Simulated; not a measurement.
**CH₄S (triplet): correlated methods under varied settings at distance C1–H5 along a hydrogen transfer = 1.294 Å**

What do other methods and options give for CH₄S (triplet) at this geometry, and how long do they take?

Method: the settings change from run to run; program: unnamed code, Gaussian basis.

5 further runs of the same task are left out: 1 for a mislabelled method, 2 that didn't finish, 2 set aside as unsound or not needed.

## Step 1: The system

The geometry derives from fragments relaxed apart (PBE0/def2-TZVP) and kept rigid, so it is no stationary point. A hydrogen atom is moved between rigid fragments.

6 atoms, charge 0, spin multiplicity 3.

Atoms are counted from 1 here; the program's logs count them from 0.

Bond lengths: C1–H2 1.090 Å, C1–H3 1.090 Å, C1–H4 1.090 Å, C1–H5 1.294 Å. Angles: H2–C1–H3 109.5°, H2–C1–H4 109.5°, H2–C1–H5 109.5°, H3–C1–H4 109.5°, H3–C1–H5 109.5°, H4–C1–H5 109.5°.

## Step 2: BCCD on ROHF/STO-3G

in.yaml

```yaml
crystal:
  periodic: [false, false, false]
  atoms:
    - {symbol: C, position_ang: [-2.127176, 0.000000, 0.000000]}
    - {symbol: H, position_ang: [-2.490382, 1.027301, 0.000000]}
    - {symbol: H, position_ang: [-2.490382, -0.513650, 0.889668]}
    - {symbol: H, position_ang: [-2.490382, -0.513650, -0.889669]}
    - {symbol: H, position_ang: [-0.833176, 0.000000, 0.000000]}
    - {symbol: S, position_ang: [1.057824, 0.000000, 0.000000]}
basis:
  gaussian: {orbitals: STO-3G, point_charges: [{charge: 1.00, position_ang: [4.690, 0.138, 0.444]}]}
magnetization: {spin_polarized: false, initial_magnetization: 2}
correlation: {method: bccd, electrons: all, diis_vectors: 2}
scf: {lower_state_search: off}
```

Launch:

```
$ dft run in.yaml --threads 1 --pin off --events-out ev --progress --plain --max-ram 2393MiB
```

What it wrote, cut to the lines that bear on the results:

```text
Functional definition: HF
  name "HF"
  cite "Fock, Z. Phys. 61, 126 (1930) doi:10.1007/BF01340294"
  parent pbe
[...]
209 factors; integrals over basis functions are off by at most 1.8e-5 eV
[...]
mean field -11777.51526837 eV, -432.8157030260 hartree, gradient 1.1e-6 eV, S^2 2.000000; 0 other end points of the search recorded, 0 dependent functions left out
reference -11777.51526837 eV, -432.8157030260 hartree; 14, 12 occupied and 4, 6 virtual orbitals, 209 factors
second order -1.74240028 eV of doubles, -0.01262158 eV of singles
cycle   1  -2.21319640 eV  change   -4.6e-1 eV  update   5.0e-2
[...]
cycle  19  -2.46610527 eV  change    8.9e-7 eV  update   1.1e-5
Total energy: -11779.98137364 eV, -432.9063307229 hartree
Checks for a lower state left out: stability, starts, cluster_reference, orbital_swaps, neighbouring_geometries, increment
```

Wall time 0.3 s (1 thread of Arm Neoverse V2, shared host).

From the report: correlation -2.4661 eV; largest double amplitude 0.08.

## Step 3: HF/cc-pVDZ

in.yaml: that of step 2 with these lines changed.

```diff
@@ -10,5 +10,6 @@
 basis:
-  gaussian: {orbitals: STO-3G, point_charges: [{charge: 1.00, position_ang: [4.690, 0.138, 0.444]}]}
-magnetization: {spin_polarized: false, initial_magnetization: 2}
-correlation: {method: bccd, electrons: all, diis_vectors: 2}
+  gaussian: {orbitals: cc-pVDZ}
+magnetization: {spin_polarized: true, initial_magnetization: 2}
+hamiltonian: {xc: hf}
 scf: {lower_state_search: off}
+output: {forces: true, orbitals: {seedname: orbitals}}
```

Same command.

What it wrote, cut to the lines that bear on the results:

```text
Functional definition: HF
  name "HF"
  cite "Fock, Z. Phys. 61, 126 (1930) doi:10.1007/BF01340294"
  parent pbe
[...]
498 factors; integrals over basis functions are off by at most 1.4e-3 eV
[...]
mean field -11909.29835010 eV, -437.6586419536 hartree, gradient 5.4e-6 eV, S^2 2.022543; 0 other end points of the search recorded, 0 dependent functions left out
[...]
reference -11909.29835010 eV, -437.6586419536 hartree; 14, 12 occupied and 38, 40 virtual orbitals, 498 factors
Total energy: -11909.29835010 eV, -437.6586419536 hartree
Atom 0 at    -2.127176     0.000000     0.000000 Å, force     2.698575    -0.020571    -0.000000 eV/Å
Atom 1 at    -2.490382     1.027301     0.000000 Å, force     0.240129     0.086946     0.000000 eV/Å
Atom 2 at    -2.490382    -0.513650     0.889668 Å, force     0.243579    -0.033619     0.075803 eV/Å
Atom 3 at    -2.490382    -0.513650    -0.889669 Å, force     0.243579    -0.033619    -0.075803 eV/Å
Atom 4 at    -0.833176     0.000000     0.000000 Å, force    -4.495086    -0.000457    -0.000000 eV/Å
Atom 5 at     1.057824     0.000000     0.000000 Å, force     1.069223     0.001320     0.000000 eV/Å
Dipole moment:    -0.162170    -0.000097    -0.000000 e Å
Checks for a lower state left out: stability, starts, cluster_reference, orbital_swaps, neighbouring_geometries, increment
```

Wall time 0.33 s (1 thread of Arm Neoverse V2, shared host).

From the report: ⟨S²⟩ of the determinant 2.023 (pure triplet: 2.00).

## Step 4: MP2 on ROHF/cc-pVDZ

in.yaml: that of step 3 with these lines changed.

```diff
@@ -11,5 +11,4 @@
   gaussian: {orbitals: cc-pVDZ}
-magnetization: {spin_polarized: true, initial_magnetization: 2}
-hamiltonian: {xc: hf}
-scf: {lower_state_search: off}
-output: {forces: true, orbitals: {seedname: orbitals}}
+magnetization: {spin_polarized: false, initial_magnetization: 2}
+correlation: {method: mp2, electrons: all}
+output: {forces: true}
```

Same command.

What it wrote, cut to the lines that bear on the results:

```text
Functional definition: HF
  name "HF"
  cite "Fock, Z. Phys. 61, 126 (1930) doi:10.1007/BF01340294"
  parent pbe
[...]
498 factors; integrals over basis functions are off by at most 1.4e-3 eV
[...]
mean field -11909.12962938 eV, -437.6524415817 hartree, gradient 1.3e-6 eV, S^2 2.000000; 10 other end points of the search recorded, 0 dependent functions left out
[...]
reference -11909.12962938 eV, -437.6524415817 hartree; 14, 12 occupied and 38, 40 virtual orbitals, 498 factors
second order -7.27020869 eV of doubles, -0.09163055 eV of singles
[...]
Total energy: -11916.49146862 eV, -437.9229841839 hartree
Atom 0 at    -2.127176     0.000000     0.000000 Å, force     2.954055    -0.020818     0.000000 eV/Å
Atom 1 at    -2.490382     1.027301     0.000000 Å, force     0.118042     0.400622     0.000000 eV/Å
Atom 2 at    -2.490382    -0.513650     0.889668 Å, force     0.120292    -0.190615     0.347937 eV/Å
Atom 3 at    -2.490382    -0.513650    -0.889669 Å, force     0.120292    -0.190615    -0.347937 eV/Å
Atom 4 at    -0.833176     0.000000     0.000000 Å, force    -3.959044    -0.000102    -0.000000 eV/Å
Atom 5 at     1.057824     0.000000     0.000000 Å, force     0.646363     0.001527    -0.000000 eV/Å
Dipole moment:    -0.148826    -0.000058    -0.000000 e Å
```

Wall time 2.7 s (1 thread of Arm Neoverse V2, shared host).

## Step 5: BCCD(T) on UHF/cc-pVDZ

in.yaml: that of step 4 with these lines changed.

```diff
@@ -11,4 +11,4 @@
   gaussian: {orbitals: cc-pVDZ}
-magnetization: {spin_polarized: false, initial_magnetization: 2}
-correlation: {method: mp2, electrons: all}
+magnetization: {spin_polarized: true, initial_magnetization: 2}
+correlation: {method: bccd_t, electrons: valence}
 output: {forces: true}
```

Launched as before.

What it wrote, cut to the lines that bear on the results:

```text
Functional definition: HF
  name "HF"
  cite "Fock, Z. Phys. 61, 126 (1930) doi:10.1007/BF01340294"
  parent pbe
[...]
498 factors; integrals over basis functions are off by at most 1.4e-3 eV
[...]
mean field -11909.29835010 eV, -437.6586419536 hartree, gradient 5.4e-6 eV, S^2 2.022543; 10 other end points of the search recorded, 0 dependent functions left out
determinant -11909.29835010 eV, -437.6586419536 hartree, with singles and doubles -11917.37372515 eV, -437.9554065134 hartree
determinant -11908.86538422 eV, -437.6427307511 hartree, with singles and doubles -11916.94454808 eV, -437.9396345470 hartree
determinant -11909.29835010 eV, -437.6586419536 hartree, with singles and doubles -11917.37366122 eV, -437.9554041639 hartree
determinant -11908.86538422 eV, -437.6427307511 hartree, with singles and doubles -11916.94455725 eV, -437.9396348839 hartree
[...]
second order -6.92044536 eV of doubles, -0.00000000 eV of singles
cycle   1  -8.06892009 eV  change    6.4e-3 eV  update   3.0e-3
[...]
cycle   5  -8.06820218 eV  change   8.3e-10 eV  update   1.4e-9
perturbative correction -0.17560863 eV, -0.0064534982 hartree
[...]
Total energy: -11917.54216091 eV, -437.9615964132 hartree
Atom 0 at    -2.127176     0.000000     0.000000 Å, force     2.836149    -0.020573     0.000012 eV/Å
Atom 1 at    -2.490382     1.027301     0.000000 Å, force     0.065636     0.557323    -0.000006 eV/Å
Atom 2 at    -2.490382    -0.513650     0.889668 Å, force     0.067443    -0.269173     0.483535 eV/Å
Atom 3 at    -2.490382    -0.513650    -0.889669 Å, force     0.067441    -0.269169    -0.483540 eV/Å
Atom 4 at    -0.833176     0.000000     0.000000 Å, force    -3.719701     0.000016     0.000000 eV/Å
Atom 5 at     1.057824     0.000000     0.000000 Å, force     0.683033     0.001575    -0.000001 eV/Å
Dipole moment:    -0.151783    -0.000071     0.000000 e Å
```

It took 16 s on 1 thread of Arm Neoverse V2, shared host.

From the report: ⟨S²⟩ of the determinant 2.023 (pure triplet: 2.00); correlation -8.2438 eV; largest double amplitude 0.05.

## Step 6: CASCI(6,8)/STO-3G

in.yaml: that of step 5 with these lines changed.

```diff
@@ -10,5 +10,7 @@
 basis:
-  gaussian: {orbitals: cc-pVDZ}
-magnetization: {spin_polarized: true, initial_magnetization: 2}
-correlation: {method: bccd_t, electrons: valence}
+  gaussian: {orbitals: STO-3G}
+magnetization: {spin_polarized: false, initial_magnetization: 2}
+correlation: {active_space: {window: {electrons: 6, orbitals: 8}, fixed_orbitals: true, states: [{multiplicity: 3, weights: [1, 0.5, 1]}, {multiplicity: 5, weights: [1]}]}}
+accuracy: high
+scf: {lower_state_search: off}
 output: {forces: true}
```

The command is unchanged.

What it wrote, cut to the lines that bear on the results:

```text
Functional definition: HF
  name "HF"
  cite "Fock, Z. Phys. 61, 126 (1930) doi:10.1007/BF01340294"
  parent pbe
[...]
287 factors; integrals over basis functions are off by at most 1.0e-8 eV
[...]
mean field -11777.54685352 eV, -432.8168637588 hartree, gradient 2.0e-8 eV, S^2 2.000000; 0 other end points of the search recorded, 0 dependent functions left out
reference -11777.54685352 eV, -432.8168637588 hartree; 14, 12 occupied and 4, 6 virtual orbitals, 287 factors
state -11778.09879945 eV, -432.8371473977 hartree
state -11778.09597074 eV, -432.8370434446 hartree
state -11778.01991276 eV, -432.8342483652 hartree
state -11765.28039202 eV, -432.3660796133 hartree
[...]
Total energy: -11774.41345417 eV, -432.7017134567 hartree
Atom 0 at    -2.127176     0.000000     0.000000 Å, force    -4.434354    -0.005117    -0.000000 eV/Å
Atom 1 at    -2.490382     1.027301     0.000000 Å, force     0.460146    -0.297640     0.000000 eV/Å
Atom 2 at    -2.490382    -0.513650     0.889668 Å, force     0.459031     0.150582    -0.260755 eV/Å
Atom 3 at    -2.490382    -0.513650    -0.889669 Å, force     0.459031     0.150582     0.260755 eV/Å
Atom 4 at    -0.833176     0.000000     0.000000 Å, force     1.004138     0.001401     0.000000 eV/Å
Atom 5 at     1.057824     0.000000     0.000000 Å, force     2.052008     0.000193    -0.000000 eV/Å
Dipole moment:     0.269127     0.000047     0.000000 e Å
Checks for a lower state left out: starts, cluster_reference, orbital_swaps, neighbouring_geometries, increment
```

Wall time 0.51 s (1 thread of Arm Neoverse V2, shared host).

From the report: 1,576 determinants; active occupations (of the averaged states) 1.87, 1.39, 1.29, 1.14, 0.31, 0.00, 0.00, 0.00.

## Step 7: MRCISD+Q(relaxed)(4,7)/6-31G

in.yaml: that of step 6 with these lines changed.

```diff
@@ -10,7 +10,5 @@
 basis:
-  gaussian: {orbitals: STO-3G}
+  gaussian: {orbitals: 6-31G}
 magnetization: {spin_polarized: false, initial_magnetization: 2}
-correlation: {active_space: {window: {electrons: 6, orbitals: 8}, fixed_orbitals: true, states: [{multiplicity: 3, weights: [1, 0.5, 1]}, {multiplicity: 5, weights: [1]}]}}
-accuracy: high
-scf: {lower_state_search: off}
-output: {forces: true}
+correlation: {method: fic_mrcisd_q_relaxed, electrons: outside_noble_gas, active_space: {window: {electrons: 4, orbitals: 7}}}
+scf: {lower_state_search: full}
```

The command is unchanged.

What it wrote, cut to the lines that bear on the results:

```text
Functional definition: HF
  name "HF"
  cite "Fock, Z. Phys. 61, 126 (1930) doi:10.1007/BF01340294"
  parent pbe
[...]
395 factors; integrals over basis functions are off by at most 2.3e-4 eV
[...]
mean field -11907.95399655 eV, -437.6092378721 hartree, gradient 1.2e-6 eV, S^2 2.000000; 15 other end points of the search recorded, 0 dependent functions left out
reference -11907.95399655 eV, -437.6092378721 hartree; 14, 12 occupied and 16, 18 virtual orbitals, 395 factors
state -11908.69358101 eV, -437.6364170998 hartree
contracted CI cycle   1: correlation 0.00000000 eV, 0.0000000000 hartree, residual 1.43e1 eV
contracted CI cycle   2: correlation -3.13645657 eV, -0.1152626528 hartree, residual 2.84e0 eV
contracted CI cycle   3: correlation -3.27356630 eV, -0.1203013426 hartree, residual 8.30e-1 eV
contracted CI cycle   4: correlation -3.28563007 eV, -0.1207446780 hartree, residual 2.50e-1 eV
contracted CI cycle   5: correlation -3.28679998 eV, -0.1207876716 hartree, residual 6.98e-2 eV
contracted CI cycle   6: correlation -3.28688652 eV, -0.1207908515 hartree, residual 2.58e-2 eV
contracted CI cycle   7: correlation -3.28690075 eV, -0.1207913746 hartree, residual 8.05e-3 eV
contracted CI cycle   8: correlation -3.28690208 eV, -0.1207914235 hartree, residual 2.76e-3 eV
contracted CI cycle   9: correlation -3.28690224 eV, -0.1207914292 hartree, residual 1.07e-3 eV
state -11908.69358101 eV, -437.6364170998 hartree; corrected -11912.17676301 eV, -437.7644216774 hartree
Total energy: -11912.17676301 eV, -437.7644216774 hartree
```

Wall time 3 s (1 thread of Arm Neoverse V2, shared host).

From the report: 441 determinants; active occupations 1.96, 1.00, 1.00, 0.03, 0.00, 0.00, 0.00.

## Step 8: MP2 on UHF/cc-pVDZ

in.yaml: that of step 7 with these lines changed.

```diff
@@ -10,5 +10,5 @@
 basis:
-  gaussian: {orbitals: 6-31G}
-magnetization: {spin_polarized: false, initial_magnetization: 2}
-correlation: {method: fic_mrcisd_q_relaxed, electrons: outside_noble_gas, active_space: {window: {electrons: 4, orbitals: 7}}}
-scf: {lower_state_search: full}
+  gaussian: {orbitals: cc-pVDZ, fitting: {mean_field: def2-universal-jkfit}, point_charges: [{charge: 0.50, position_ang: [3.888, 0.343, 0.347]}]}
+magnetization: {spin_polarized: true, initial_magnetization: 2}
+correlation: {method: mp2, electrons: outside_noble_gas}
+accuracy: high
```

The command is unchanged.

What it wrote:

```text
Functional definition: HF
  name "HF"
  cite "Fock, Z. Phys. 61, 126 (1930) doi:10.1007/BF01340294"
  parent pbe
  exchange = exact_x
  correlation = 0
275 factors; integrals over basis functions are off by at most 2.6e-1 eV
mean field evaluation 1: about -11908.1087 eV, gradient 1.2e1 eV
mean field evaluation 2: about -11909.1558 eV, gradient 4.2e0 eV
mean field evaluation 4: about -11909.3592 eV, gradient 5.4e-1 eV
mean field evaluation 8: about -11909.3680 eV, gradient 2.3e-3 eV
mean field evaluation 16: about -11909.3663 eV, gradient 4.6e-1 eV
mean field evaluation 32: about -11909.3403 eV, gradient 1.5e0 eV
mean field -11909.36801163 eV, -437.6612019677 hartree, gradient 4.2e-8 eV, S^2 2.025503; 8 other end points of the search recorded, 0 dependent functions left out
6 core orbitals not correlated: weight in the atoms' cores, before any rotation towards them, 1.000 or more for the frozen orbitals, at most 0.000 for the correlated occupied ones
reference -11909.36801163 eV, -437.6612019677 hartree; 8, 6 occupied and 38, 40 virtual orbitals, 275 factors
second order -6.91201166 eV of doubles, -0.00000000 eV of singles
Total energy: -11916.28002328 eV, -437.9152137110 hartree
```

It took 0.84 s on 1 thread of Arm Neoverse V2, shared host.

From the report: ⟨S²⟩ of the determinant 2.026 (pure triplet: 2.00).

## Step 9: CISD/cc-pVDZ

in.yaml

```yaml
crystal:
  periodic: [false, false, false]
  atoms:
    - {symbol: C, position_ang: [-2.127176, 0.000000, 0.000000]}
    - {symbol: H, position_ang: [-2.490382, 1.027301, 0.000000]}
    - {symbol: H, position_ang: [-2.490382, -0.513650, 0.889668]}
    - {symbol: H, position_ang: [-2.490382, -0.513650, -0.889669]}
    - {symbol: H, position_ang: [-0.833176, 0.000000, 0.000000]}
    - {symbol: S, position_ang: [1.057824, 0.000000, 0.000000]}
basis:
  gaussian: {orbitals: cc-pVDZ}
magnetization: {spin_polarized: false, initial_magnetization: 2}
correlation: {active_space: {ras: {orbitals: [12, 2, 38], electrons: 26, max_holes: 2, max_particles: 2}, fixed_orbitals: true}}
```

The command is unchanged.

What it wrote, cut to the lines that bear on the results:

```text
Functional definition: HF
  name "HF"
  cite "Fock, Z. Phys. 61, 126 (1930) doi:10.1007/BF01340294"
  parent pbe
[...]
498 factors; integrals over basis functions are off by at most 1.4e-3 eV
[...]
mean field -11909.12962938 eV, -437.6524415817 hartree, gradient 1.3e-6 eV, S^2 2.000000; 10 other end points of the search recorded, 0 dependent functions left out
reference -11909.12962938 eV, -437.6524415817 hartree; 14, 12 occupied and 38, 40 virtual orbitals, 498 factors
state -11916.84183713 eV, -437.9358599889 hartree
Total energy: -11916.84183713 eV, -437.9358599889 hartree
```

Run time: 38 s. Hardware: 1 thread of Arm Neoverse V2, shared host; peak memory 0.42 GiB.

From the report: 889,216 determinants.

## Step 10: All runs side by side

Where basis and cores are those of an earlier UCCSDT(Q)/cc-pVDZ run (-11917.5732 eV), and the state is the same kind, the miss against it is given.

| level | correlated | functions | energy (eV) | from UCCSDT(Q) (meV) | time |
| --- | --- | --- | --- | --- | --- |
| BCCD on ROHF/STO-3G (beside a point charge) | all | 18 | -11779.9814 |  | 0.3 s |
| HF/cc-pVDZ |  | 52 | -11909.2984 | 8274.9 | 0.33 s |
| MP2 on ROHF/cc-pVDZ | all | 52 | -11916.4915 |  | 2.7 s |
| BCCD(T) on UHF/cc-pVDZ | valence | 52 | -11917.5422 | 31.1 | 16 s |
| CASCI(6,8)/STO-3G (mean of several states) |  | 18 | -11774.4135 |  | 0.51 s |
| MRCISD+Q(relaxed)(4,7)/6-31G | outside noble gas | 30 | -11912.1768 |  | 3 s |
| MP2 on UHF/cc-pVDZ (beside a point charge) | outside noble gas | 52 | -11916.2800 |  | 0.84 s |
| CISD/cc-pVDZ | all | 52 | -11916.8418 |  | 38 s |

## Step 11: What came out

```
quantity                                               value
    runs                                                   8
quickest  BCCD on ROHF/STO-3G (beside a point charge), 0.3 s
 slowest                                  CISD/cc-pVDZ, 38 s
```

Total energies in different bases, with other cores or another treatment of relativity can't be set against each other. CISD/cc-pVDZ took 127 times as long as BCCD on ROHF/STO-3G (beside a point charge); the jobs differ in more than the method. Hartree-Fock, CASSCF and CASCI lack dynamic correlation by design.
